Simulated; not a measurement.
# NH3O (triplet): a spread of methods, bases and active spaces at distance N1–H4 along a hydrogen transfer = 1.253 Å

What do other methods, bases and active spaces give for NH3O (triplet) at this geometry, and how long do they take?

Method: the settings change from run to run; program: unnamed code, Gaussian basis.

### 1 The geometry

The geometry derives from fragments relaxed apart (PBE0/def2-TZVP) and kept rigid, so it is no stationary point. A hydrogen atom is moved between rigid fragments.

5 atoms, charge 0, spin multiplicity 3.

Atoms are counted from 1 here; the program's logs count them from 0.

Bond lengths: N1–H2 1.012 Å, N1–H3 1.012 Å, N1–H4 1.253 Å. Angles: H2–N1–H3 107.1°, H2–N1–H4 107.1°, H3–N1–H4 107.1°.

### 2 CCSD(T) on UHF/cc-pVDZ

in.yaml

```yaml
crystal:
  periodic: [false, false, false]
  atoms:
    - {symbol: N, position_ang: [-1.261587, -0.017258, -0.026862]}
    - {symbol: H, position_ang: [-1.558867, 0.950575, -0.026861]}
    - {symbol: H, position_ang: [-1.558867, -0.419557, 0.853398]}
    - {symbol: H, position_ang: [-0.008587, -0.017258, -0.026862]}
    - {symbol: O, position_ang: [1.301413, -0.017257, -0.026862]}
basis:
  gaussian: {orbitals: cc-pVDZ}
magnetization: {spin_polarized: true, initial_magnetization: 2}
correlation: {method: ccsd_t, electrons: outside_noble_gas}
scf: {lower_state_search: off}
```

Command:

```
> dft run in.yaml --threads 1 --pin off --events-out ev --progress --plain --max-ram 2393MiB
```

Standard output (excerpt; [...] marks lines left out):

```text
Functional definition: HF
  name "HF"
  cite "Fock, Z. Phys. 61, 126 (1930) doi:10.1007/BF01340294"
  parent pbe
[...]
394 factors; integrals over basis functions are off by at most 1.2e-3 eV
[...]
mean field -3562.73447735 eV, -130.9280771344 hartree, gradient 2.1e-6 eV, S^2 2.069075; 0 other end points of the search recorded, 0 dependent functions left out
2 core orbitals not correlated: weight in the atoms' cores, before any rotation towards them, 1.000 or more for the frozen orbitals, at most 0.000 for the correlated occupied ones
reference -3562.73447735 eV, -130.9280771344 hartree; 8, 6 occupied and 33, 35 virtual orbitals, 394 factors
second order -8.33021499 eV of doubles, -0.00000000 eV of singles
cycle   1  -8.92253149 eV  change   -5.9e-1 eV  update   6.7e-2
[...]
cycle  15  -9.31247830 eV  change    7.2e-6 eV  update   9.4e-6
perturbative correction -0.19732180 eV, -0.0072514422 hartree
Total energy: -3572.24427745 eV, -131.2775558420 hartree
Checks for a lower state left out: stability, starts, cluster_reference, orbital_swaps, neighbouring_geometries, increment
```

It took 1.2 s on 1 thread of Intel Xeon Platinum 8488C, shared host.

From the report: ⟨S²⟩ of the determinant 2.069 (pure triplet: 2.00); correlation -9.5098 eV; T1 0.028; largest double amplitude 0.05.

### 3 MRCISD+Q(4,3)/STO-3G

in.yaml: that of step 2 with these lines changed.

```diff
@@ -9,5 +9,4 @@
 basis:
-  gaussian: {orbitals: cc-pVDZ}
-magnetization: {spin_polarized: true, initial_magnetization: 2}
-correlation: {method: ccsd_t, electrons: outside_noble_gas}
-scf: {lower_state_search: off}
+  gaussian: {orbitals: STO-3G}
+magnetization: {spin_polarized: false, initial_magnetization: 2}
+correlation: {method: fic_mrcisd_q, electrons: all, active_space: {window: {electrons: 4, orbitals: 3}}}
```

Same command.

Standard output (excerpt; [...] marks lines left out):

```text
Functional definition: HF
  name "HF"
  cite "Fock, Z. Phys. 61, 126 (1930) doi:10.1007/BF01340294"
  parent pbe
[...]
167 factors; integrals over basis functions are off by at most 2.9e-5 eV
[...]
mean field -3515.57561002 eV, -129.1950207257 hartree, gradient 2.3e-6 eV, S^2 2.000000; 11 other end points of the search recorded, 0 dependent functions left out
reference -3515.57561002 eV, -129.1950207257 hartree; 10, 8 occupied and 3, 5 virtual orbitals, 167 factors
state -3515.57561002 eV, -129.1950207257 hartree
contracted CI cycle   1: correlation 0.00000000 eV, 0.0000000000 hartree, residual 1.04e1 eV
contracted CI cycle   2: correlation -1.90832132 eV, -0.0701295151 hartree, residual 1.95e0 eV
contracted CI cycle   3: correlation -1.97973429 eV, -0.0727538933 hartree, residual 4.35e-1 eV
contracted CI cycle   4: correlation -1.98279010 eV, -0.0728661923 hartree, residual 1.43e-1 eV
contracted CI cycle   5: correlation -1.98317736 eV, -0.0728804236 hartree, residual 4.38e-2 eV
contracted CI cycle   6: correlation -1.98323762 eV, -0.0728826381 hartree, residual 3.31e-2 eV
contracted CI cycle   7: correlation -1.98328330 eV, -0.0728843169 hartree, residual 2.65e-2 eV
contracted CI cycle   8: correlation -1.98330129 eV, -0.0728849780 hartree, residual 1.56e-2 eV
contracted CI cycle   9: correlation -1.98330770 eV, -0.0728852135 hartree, residual 8.20e-3 eV
contracted CI cycle  10: correlation -1.98330944 eV, -0.0728852777 hartree, residual 4.30e-3 eV
contracted CI cycle  11: correlation -1.98330981 eV, -0.0728852913 hartree, residual 1.61e-3 eV
state -3515.57561002 eV, -129.1950207257 hartree; corrected -3517.64058049 eV, -129.2709069906 hartree
WARN: 1 active orbitals are nearly empty or full. The corrections depend on them more than the energy does, and are more stable in an active space without them
Total energy: -3517.64058049 eV, -129.2709069906 hartree
```

Wall time 0.57 s (1 thread of Intel Xeon Platinum 8488C, shared host).

From the report: 4 determinants; active occupations 2.00, 1.00, 1.00. The report marks this result as in doubt.

### 4 CASSCF(2,7)/6-31G

in.yaml: that of step 3 with these lines changed.

```diff
@@ -9,4 +9,5 @@
 basis:
-  gaussian: {orbitals: STO-3G}
+  gaussian: {orbitals: 6-31G}
 magnetization: {spin_polarized: false, initial_magnetization: 2}
-correlation: {method: fic_mrcisd_q, electrons: all, active_space: {window: {electrons: 4, orbitals: 3}}}
+correlation: {active_space: {window: {electrons: 2, orbitals: 7}}}
+scf: {lower_state_search: full}
```

The command is unchanged.

Standard output (excerpt; [...] marks lines left out):

```text
Functional definition: HF
  name "HF"
  cite "Fock, Z. Phys. 61, 126 (1930) doi:10.1007/BF01340294"
  parent pbe
[...]
303 factors; integrals over basis functions are off by at most 2.8e-4 eV
[...]
mean field -3561.05086782 eV, -130.8662056254 hartree, gradient 2.2e-6 eV, S^2 2.000000; 26 other end points of the search recorded, 0 dependent functions left out
reference -3561.05086782 eV, -130.8662056254 hartree; 10, 8 occupied and 14, 16 virtual orbitals, 303 factors
state -3561.16813771 eV, -130.8705152142 hartree
Total energy: -3561.16813771 eV, -130.8705152142 hartree
```

Wall time 6 s (1 thread of Intel Xeon Platinum 8488C, shared host).

From the report: 49 determinants; active occupations 1.00, 1.00, 0.00, 0.00, 0.00, 0.00, 0.00.

### 5 CCSD(T) on UHF/def2-SVP

in.yaml: that of step 4 with these lines changed.

```diff
@@ -9,5 +9,6 @@
 basis:
-  gaussian: {orbitals: 6-31G}
-magnetization: {spin_polarized: false, initial_magnetization: 2}
-correlation: {active_space: {window: {electrons: 2, orbitals: 7}}}
-scf: {lower_state_search: full}
+  gaussian: {orbitals: def2-SVP}
+magnetization: {spin_polarized: true, initial_magnetization: 2}
+correlation: {method: ccsd_t, electrons: outside_noble_gas}
+scf: {omitted_lower_state_checks: [cluster_reference]}
+output: {forces: true}
```

Launched as before.

Standard output (excerpt; [...] marks lines left out):

```text
Functional definition: HF
  name "HF"
  cite "Fock, Z. Phys. 61, 126 (1930) doi:10.1007/BF01340294"
  parent pbe
[...]
429 factors; integrals over basis functions are off by at most 1.3e-3 eV
[...]
mean field -3559.47808128 eV, -130.8084067862 hartree, gradient 2.0e-6 eV, S^2 2.067583; 12 other end points of the search recorded, 0 dependent functions left out
2 core orbitals not correlated: weight in the atoms' cores, before any rotation towards them, 1.000 or more for the frozen orbitals, at most 0.000 for the correlated occupied ones
reference -3559.47808128 eV, -130.8084067862 hartree; 8, 6 occupied and 33, 35 virtual orbitals, 429 factors
second order -8.30537872 eV of doubles, -0.00000000 eV of singles
cycle   1  -8.88885274 eV  change   -5.8e-1 eV  update   6.8e-2
[...]
cycle  25  -9.28331751 eV  change    5.7e-9 eV  update   1.2e-8
perturbative correction -0.19923834 eV, -0.0073218740 hartree
[...]
the multipliers restart with 30 DIIS vectors
Total energy: -3568.96063713 eV, -131.1568842862 hartree
Atom 0 at    -1.261587    -0.017258    -0.026862 Å, force     2.067206    -0.661774    -1.030059 eV/Å
Atom 1 at    -1.558867     0.950575    -0.026861 Å, force     0.045461     0.681888     0.219925 eV/Å
Atom 2 at    -1.558867    -0.419557     0.853398 Å, force     0.045461    -0.083415     0.711604 eV/Å
Atom 3 at    -0.008587    -0.017258    -0.026862 Å, force    -1.662787    -0.031590    -0.049169 eV/Å
Atom 4 at     1.301413    -0.017257    -0.026862 Å, force    -0.495341     0.094891     0.147699 eV/Å
Dipole moment:    -0.297356     0.181863     0.283072 e Å
Checks for a lower state left out: cluster_reference
```

It took 24 s on 1 thread of Intel Xeon Platinum 8488C, shared host.

From the report: ⟨S²⟩ of the determinant 2.068 (pure triplet: 2.00); correlation -9.4826 eV; T1 0.030; largest double amplitude 0.05.

### 6 The runs in one table

Where basis and cores are those of an earlier UCCSDT(Q)/cc-pVDZ run (-3572.2879 eV), and the state is the same kind, the miss against it is given. † marks a result that the program doubts.

```
                  level         correlated  functions  energy (eV)  from UCCSDT(Q) (meV)    time
 CCSD(T) on UHF/cc-pVDZ  outside noble gas         43   -3572.2443                  43.7   1.2 s
 MRCISD+Q(4,3)/STO-3G †                all         13   -3517.6406                        0.57 s
      CASSCF(2,7)/6-31G                            24   -3561.1681                           6 s
CCSD(T) on UHF/def2-SVP  outside noble gas         43   -3568.9606                          24 s
```

### 7 What came out

| quantity | value |
| --- | --- |
| runs | 4 |
| quickest | MRCISD+Q(4,3)/STO-3G †, 0.57 s |
| slowest | CCSD(T) on UHF/def2-SVP, 24 s |

In words: Total energies in different bases, with other cores or another treatment of relativity can't be set against each other. CCSD(T) on UHF/def2-SVP took 42 times as long as MRCISD+Q(4,3)/STO-3G †; the jobs differ in more than the method.
